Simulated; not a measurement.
# C2H8N2: single points with varied inputs, part 2 of 2

Gaussian basis; the settings change from run to run.

## (9) B2GP-PLYP/def2-SVPD

Contents of in.yaml:

```yaml
crystal:
  periodic: [false, false, false]
  atoms:
    - {symbol: N, position_ang: [-0.746746, 1.124625, -0.713740]}
    - {symbol: C, position_ang: [-0.306226, 0.593100, 0.566636]}
    - {symbol: C, position_ang: [0.888007, -0.331631, 0.386667]}
    - {symbol: N, position_ang: [0.669862, -1.493642, -0.455649]}
    - {symbol: H, position_ang: [-1.198178, 0.400008, -1.258134]}
    - {symbol: H, position_ang: [-1.432899, 1.856181, -0.582739]}
    - {symbol: H, position_ang: [-0.003981, 1.433801, 1.199532]}
    - {symbol: H, position_ang: [-1.097196, 0.051916, 1.114302]}
    - {symbol: H, position_ang: [1.712424, 0.242330, -0.046227]}
    - {symbol: H, position_ang: [1.219979, -0.676267, 1.371736]}
    - {symbol: H, position_ang: [0.493941, -1.217491, -1.412993]}
    - {symbol: H, position_ang: [-0.122088, -2.038127, -0.135492]}
basis:
  gaussian: {orbitals: def2-SVPD}
hamiltonian: {xc: {name: B2GP-PLYP}}
output: {forces: true}
```

Command:

```
> dft run in.yaml --threads 4 --pin off --events-out ev --progress --plain --max-ram 10444MiB
```

Output, shortened:

```text
Functional definition: B2GP-PLYP
  name "B2GP-PLYP"
  cite "Karton, Tarnopolsky, Lamère, Schatz & Martin, J. Phys. Chem. A 112, 12868 (2008) doi:10.1021/jp801805p"
  cite "Becke, Phys. Rev. A 38, 3098 (1988) doi:10.1103/PhysRevA.38.3098"
  cite "Lee, Yang & Parr, Phys. Rev. B 37, 785 (1988) doi:10.1103/PhysRevB.37.785"
[...]
1424 factors; integrals over basis functions are off by at most 9.9e-4 eV
[...]
mean field -5166.61963696 eV, -189.8697695978 hartree, gradient 4.9e-6 eV, S^2 0.000000; 0 other end points of the search recorded, 0 dependent functions left out
4 core orbitals not correlated: weight in the atoms' cores, before any rotation towards them, 1.000 or more for the frozen orbitals, at most 0.000 for the correlated occupied ones
reference -5166.61975334 eV, -189.8697738747 hartree; 13, 13 occupied and 127, 127 virtual orbitals, 1424 factors
[...]
Atom 2 at     0.888007    -0.331631     0.386667 Å, force     0.132888     0.040888     0.082022 eV/Å
Atom 3 at     0.669862    -1.493642    -0.455649 Å, force    -0.032321    -0.009293    -0.009364 eV/Å
Atom 4 at    -1.198178     0.400008    -1.258134 Å, force    -0.048345    -0.029506    -0.125431 eV/Å
Atom 5 at    -1.432899     1.856181    -0.582739 Å, force    -0.061425     0.106309    -0.056746 eV/Å
Atom 6 at    -0.003981     1.433801     1.199532 Å, force     0.040422     0.085620     0.069773 eV/Å
Atom 7 at    -1.097196     0.051916     1.114302 Å, force    -0.078425    -0.033988     0.024740 eV/Å
Atom 8 at     1.712424     0.242330    -0.046227 Å, force     0.088900     0.063293    -0.045141 eV/Å
Atom 9 at     1.219979    -0.676267     1.371736 Å, force     0.038198    -0.045588     0.112527 eV/Å
Atom 10 at     0.493941    -1.217491    -1.412993 Å, force    -0.004341    -0.033374    -0.134748 eV/Å
Atom 11 at    -0.122088    -2.038127    -0.135492 Å, force    -0.060009    -0.119949     0.000049 eV/Å
Dipole moment:    -0.436246     0.077291     0.116157 e Å
```

Run time: 5.5 s. Hardware: 4 threads of Arm Neoverse V1, shared host; peak memory 0.54 GiB.

Largest force 0.161 eV/Å, dipole 2.20 D.

## (10) PBE/def2-SVPD

Set apart from the defaults: atoms shaken by 0.03 Å, D3(BJ) dispersion.

Contents of in.yaml:

```yaml
crystal:
  periodic: [false, false, false]
  atoms:
    - {symbol: N, position_ang: [-0.774072, 1.090260, -0.731261]}
    - {symbol: C, position_ang: [-0.306262, 0.575668, 0.576031]}
    - {symbol: C, position_ang: [0.901984, -0.359531, 0.315199]}
    - {symbol: N, position_ang: [0.626706, -1.471277, -0.429842]}
    - {symbol: H, position_ang: [-1.188137, 0.398713, -1.272000]}
    - {symbol: H, position_ang: [-1.413508, 1.865095, -0.595659]}
    - {symbol: H, position_ang: [-0.077301, 1.426204, 1.206624]}
    - {symbol: H, position_ang: [-1.086931, -0.001129, 1.097777]}
    - {symbol: H, position_ang: [1.672347, 0.258479, -0.049643]}
    - {symbol: H, position_ang: [1.261428, -0.690715, 1.318151]}
    - {symbol: H, position_ang: [0.505687, -1.208228, -1.451655]}
    - {symbol: H, position_ang: [-0.105463, -2.065732, -0.086386]}
basis:
  gaussian: {orbitals: def2-SVPD}
hamiltonian: {xc: {name: PBE}, dispersion: d3bj}
```

The command is unchanged.

Output:

```text
Functional definition: PBE
  name "PBE"
  cite "Perdew, Burke & Ernzerhof, Phys. Rev. Lett. 77, 3865 (1996) doi:10.1103/PhysRevLett.77.3865"
  parent pbe
  parameter kappa = 0.804
  parameter beta = 0.06672455060314922
  exchange = pbe_x(kappa = kappa, mu = beta*pi^2/3)
  correlation = pbe_c(beta = beta)
1200 factors; their error is unknown
mean field evaluation 1: about -5160.2587 eV, gradient 7.8e1 eV
mean field evaluation 2: about -5112.8538 eV, gradient 1.5e2 eV
mean field evaluation 4: about -5173.7322 eV, gradient 9.7e0 eV
mean field evaluation 8: about -5173.9419 eV, gradient 3.2e-1 eV
mean field evaluation 16: about -5173.8683 eV, gradient 2.6e-4 eV
mean field -5173.86830358 eV, -190.1361531826 hartree, gradient 7.1e-5 eV, S^2 0.000000; 0 other end points of the search recorded, 0 dependent functions left out
reference -5173.86834432 eV, -190.1361546798 hartree; 17, 17 occupied and 127, 127 virtual orbitals, 1200 factors
Total energy: -5174.07750041 eV, -190.1438410245 hartree
```

Run time: 1 s. Hardware: 4 threads of Arm Neoverse V1, shared host.

## (11) The runs in one table

| level | charge | multiplicity | geometry | functions | energy (eV) | time |
| --- | --- | --- | --- | --- | --- | --- |
| r2SCAN/aug-pcseg-2 | 0 | 1 | relaxed | 368 | -5183.339 | 8 s |
| wPBEh/cc-pVDZ | 0 | 1 | relaxed | 96 | -5178.720 | 3.8 s |
| wB97X-V/6-31G* | 0 | 1 | relaxed | 76 | -5182.370 | 2.2 s |
| r2SCAN0/aug-cc-pVDZ | 1 | 2 | relaxed | 164 | -5172.536 | 8.5 s |
| LC-wPBE/def2-mTZVP | 0 | 1 | shaken, point charge | 100 | -5171.914 | 1.1 s |
| PBE0/def2-SVPD | 0 | 1 | relaxed | 144 | -5174.900 | 2 s |
| CAM-B3LYP/cc-pVTZ | 0 | 1 | shaken | 232 | -5183.120 | 17 s |
| B2GP-PLYP/def2-SVPD | 0 | 1 | relaxed | 144 | -5174.165 | 5.5 s |
| PBE/def2-SVPD | 0 | 1 | shaken | 144 | -5174.078 | 1 s |

## (12) Results

The summary covers parts 1 to 2.

```
                                         quantity                    value
                                             runs                        9
                                         quickest       PBE/def2-SVPD, 1 s
                                          slowest  CAM-B3LYP/cc-pVTZ, 17 s
spread of total energies, same state and geometry                   9.2 eV
                  dipole, same state and geometry           2.09 to 2.20 D
```

CAM-B3LYP/cc-pVTZ took 17 times as long as PBE/def2-SVPD. The jobs differ in tasks and options as well as level. Total energies at one charge and spin differ by 9 eV between levels, so only differences within one level mean anything. At the PBE0-D4/def2-TZVP geometry and in the same state, runs without warnings or point charges leave forces up to 0.53 eV/Å (wPBEh/cc-pVDZ), against 4.8 eV/Å where the atoms were moved. At that geometry and state the dipole changes by 5 % between the lowest and highest value.
